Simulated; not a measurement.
**Al2H2 (triplet): inputs that go wrong at distance Al1–Al2 = 3.701 Å**

3 inputs are run for Al2H2 (triplet) as typed; the log has to tell whether the result can be used and what must change.

Method: the settings change from run to run; program: unnamed code, Gaussian basis.

20 further runs of the same task are left out: 16 that didn't finish, 4 set aside as unsound or not needed.

## (1) The geometry

The geometry derives from a PBE0/def2-TZVP stationary point (not a proven minimum). One bond is set to the value named and the two fragments are kept rigid.

4 atoms, charge 0, spin multiplicity 3.

Atoms are counted from 1 here; the program's logs count them from 0.

Bond lengths: Al1–H3 1.575 Å, Al2–H4 1.575 Å.

## (2) Attempt 1

Contents of in.yaml:

```yaml
crystal:
  periodic: [false, false, false]
  atoms:
    - {symbol: Al, position_ang: [0.000000, 0.000000, -1.850500]}
    - {symbol: Al, position_ang: [0.000000, 0.000000, 1.850500]}
    - {symbol: H, position_ang: [0.000000, 0.000000, -3.425043]}
    - {symbol: H, position_ang: [0.000000, 0.000000, 3.425043]}
basis:
  gaussian: {orbitals: def2-mTZVP}
magnetization: {spin_polarized: false, initial_magnetization: 2}
correlation: {method: sc_nevpt2, electrons: valence, active_space: {window: {electrons: 2, orbitals: 5}}}
output: {forces: true}
```

On the command line:

```console
> dft run in.yaml --threads 1 --pin off --events-out ev --progress --plain --max-ram 2393MiB
```

The log of the run:

```text
Functional definition: HF
  name "HF"
  cite "Fock, Z. Phys. 61, 126 (1930) doi:10.1007/BF01340294"
  parent pbe
  exchange = exact_x
  correlation = 0
458 factors; integrals over basis functions are off by at most 6.7e-4 eV
mean field evaluation 1: about -13192.3347 eV, gradient 6.8e0 eV
mean field evaluation 2: about -13192.4681 eV, gradient 7.3e0 eV
mean field evaluation 4: about -13193.1209 eV, gradient 5.7e-1 eV
mean field evaluation 8: about -13193.1314 eV, gradient 8.7e-2 eV
mean field evaluation 16: about -13193.1315 eV, gradient 4.1e-5 eV
mean field evaluation 32: about -13193.7196 eV, gradient 1.2e-5 eV
mean field evaluation 64: about -13192.1941 eV, gradient 2.1e-6 eV
mean field evaluation 96: about -13193.7185 eV, gradient 2.9e-1 eV
mean field evaluation 128: about -13193.1308 eV, gradient 2.0e-1 eV
mean field -13193.71958274 eV, -484.8602516413 hartree, gradient 7.4e-6 eV, S^2 2.000000; 11 other end points of the search recorded, 0 dependent functions left out
reference -13193.13149291 eV, -484.8386397389 hartree; 15, 13 occupied and 35, 37 virtual orbitals, 458 factors
state -13193.76243645 eV, -484.8618264862 hartree
state -13193.76243645 eV, -484.8618264862 hartree; corrected -13195.52001556 eV, -484.9264163270 hartree
WARN: 1 active orbitals are nearly empty or full. The corrections depend on them more than the energy does, and are more stable in an active space without them
the calculation of the forces begins
Error: an active orbital is full or empty, and SC-NEVPT2 has no forces then: leave it out of the active space
```

Run time: 9 s. Hardware: 1 thread of Arm Neoverse N1, shared host.

What is wrong: The run stopped with an error. It says: «an active orbital is full or empty, and SC-NEVPT2 has no forces then: leave it out of the active space». Cure: drop the forces, or choose an active space whose orbitals are all partly filled.

## (3) Attempt 2

Contents of in.yaml:

```yaml
crystal:
  periodic: [false, false, false]
  atoms:
    - {symbol: Al, position_ang: [0.000000, 0.000000, -1.850500]}
    - {symbol: Al, position_ang: [0.000000, 0.000000, 1.850500]}
    - {symbol: H, position_ang: [0.000000, 0.000000, -3.425043]}
    - {symbol: H, position_ang: [0.000000, 0.000000, 3.425043]}
basis:
  gaussian: {orbitals: cc-pVDZ}
magnetization: {spin_polarized: false, initial_magnetization: 2}
correlation: {method: ccsd_t, frozen_orbitals: {Al: 20}}
output: {forces: true}
```

Launched as before.

The log of the run:

```text
Functional definition: HF
  name "HF"
  cite "Fock, Z. Phys. 61, 126 (1930) doi:10.1007/BF01340294"
  parent pbe
  exchange = exact_x
  correlation = 0
Error: "frozen_orbitals" has no count for H
```

It took 0.06 s on 1 thread of Arm Neoverse N1, shared host.

**Diagnosis.** The run was refused. The frozen-orbital counts are incomplete or too large. Fix: leave frozen_orbitals out, or give each element a count that its core has.

## (4) Attempt 3

Contents of in.yaml:

```yaml
crystal:
  periodic: [false, false, false]
  atoms:
    - {symbol: Al, position_ang: [0.000000, 0.000000, -3.496890]}
    - {symbol: Al, position_ang: [0.000000, 0.000000, 3.496890]}
    - {symbol: H, position_ang: [0.000000, 0.000000, -6.472304]}
    - {symbol: H, position_ang: [0.000000, 0.000000, 6.472304]}
basis:
  gaussian: {orbitals: 6-31G}
magnetization: {spin_polarized: false, initial_magnetization: 2}
correlation: {method: fic_mrcisd_q, electrons: valence, active_space: {window: {electrons: 6, orbitals: 6}}}
accuracy: high
scf: {lower_state_search: off}
```

The command is unchanged.

The log of the run, shortened:

```text
Functional definition: HF
  name "HF"
  cite "Fock, Z. Phys. 61, 126 (1930) doi:10.1007/BF01340294"
  parent pbe
[...]
594 factors; integrals over basis functions are off by at most 3.5e-8 eV
[...]
mean field -13189.10174204 eV, -484.6905491258 hartree, gradient 8.2e-8 eV, S^2 2.000000; 0 other end points of the search recorded, 0 dependent functions left out
reference -13189.10174204 eV, -484.6905491258 hartree; 15, 13 occupied and 15, 17 virtual orbitals, 594 factors
state -13189.77269710 eV, -484.7152062693 hartree
contracted CI cycle   1: correlation 0.00000000 eV, 0.0000000000 hartree, residual 6.02e0 eV
contracted CI cycle   2: correlation -1.73161830 eV, -0.0636357986 hartree, residual 2.18e0 eV
contracted CI cycle   3: correlation -1.94824787 eV, -0.0715967885 hartree, residual 7.27e-1 eV
contracted CI cycle   4: correlation -1.97095172 eV, -0.0724311396 hartree, residual 3.10e-1 eV
[...]
contracted CI cycle  11: correlation -1.97576191 eV, -0.0726079110 hartree, residual 2.97e-4 eV
contracted CI cycle  12: correlation -1.97576191 eV, -0.0726079111 hartree, residual 1.11e-4 eV
contracted CI cycle  13: correlation -1.97576191 eV, -0.0726079111 hartree, residual 5.82e-5 eV
contracted CI cycle  14: correlation -1.97576191 eV, -0.0726079111 hartree, residual 3.00e-5 eV
contracted CI cycle  15: correlation -1.97576191 eV, -0.0726079111 hartree, residual 1.71e-5 eV
contracted CI cycle  16: correlation -1.97576191 eV, -0.0726079111 hartree, residual 7.35e-6 eV
contracted CI cycle  17: correlation -1.97576191 eV, -0.0726079111 hartree, residual 2.85e-6 eV
state -13189.77269710 eV, -484.7152062693 hartree; corrected -13192.09342836 eV, -484.8004915701 hartree
WARN: 1 active orbitals are nearly empty or full. The corrections depend on them more than the energy does, and are more stable in an active space without them
Total energy: -13192.09342836 eV, -484.8004915701 hartree
Checks for a lower state left out: stability, starts, cluster_reference, orbital_swaps, neighbouring_geometries, increment
```

Wall time 1.9 s (1 thread of Arm Neoverse N1, shared host).

Diagnosis: The run converged, which proves nothing about the input. The coordinates are scaled by the bohr-ångström factor. The shortest distance is 2.98 Å, against 1.57 Å in the geometry of step 1. Its energy belongs to another geometry. To mend it, restore the coordinates in ångström.

## (5) How the runs ended

```
attempt                    level                ended                                                                                                   cause    time
      1   NEVPT2(2,5)/def2-mTZVP  stopped by an error  an active orbital is full or empty, and SC-NEVPT2 has no forces then: leave it out of the active space     9 s
      2  CCSD(T) on ROHF/cc-pVDZ              refused                                                   the frozen-orbital counts are incomplete or too large  0.06 s
      3      MRCISD+Q(6,6)/6-31G            converged                                                  the coordinates are scaled by the bohr-ångström factor   1.9 s
```

1 stopped by an error, 1 refused, 1 converged. The input that converges on a wrong geometry or spin is the dangerous one: no error points at it, so geometry and ⟨S²⟩ have to be checked.
